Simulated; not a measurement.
A calculation on 1T (CdI2-type) SnS2 returned lattice constant a 3.624 Å, lattice parameter c 5.740 Å, equilibrium volume per atom 21.76 Å³/atom.

For reference: lattice constant a 3.646 Å (measured, room temperature, not corrected to a static lattice, our sources range from 3.640 to 3.650; as tabulated in Lima et al. (2018), arXiv:1803.05430); lattice parameter c 5.893 Å (measured, room temperature, no zero-point or thermal correction; as tabulated in Lima et al. (2018), arXiv:1803.05430).

### Question
Which level of theory produced these numbers?
(A) HSE06-D3(BJ)
(B) PBEsol
(C) PBE
(D) HSE06

### Answer
A, HSE06-D3(BJ)

The others give: PBEsol 3.651 Å, 6.066 Å, 23.36 Å³/atom; PBE 3.702 Å, 6.983 Å, 27.64 Å³/atom; HSE06 3.661 Å, 6.741 Å, 26.08 Å³/atom.

Unless a cell is named, each level is at its own relaxed cell (HSE06 26.08, HSE06-D3(BJ) 21.76, PBE 27.63, PBEsol 23.34 Å³/atom).

Caveats: for a layered or molecular solid the relaxed cell lies over 5 % above the published volume, where the minimum can be shallow (PBE, HSE06); the cell comes from a level without a dispersion term, which matters for the spacing of layers, chains or molecules (PBEsol, PBE, HSE06). The program's density-functional and Hartree–Fock values are scalar-relativistic unless marked +SOC, with PAW data made under PBE.
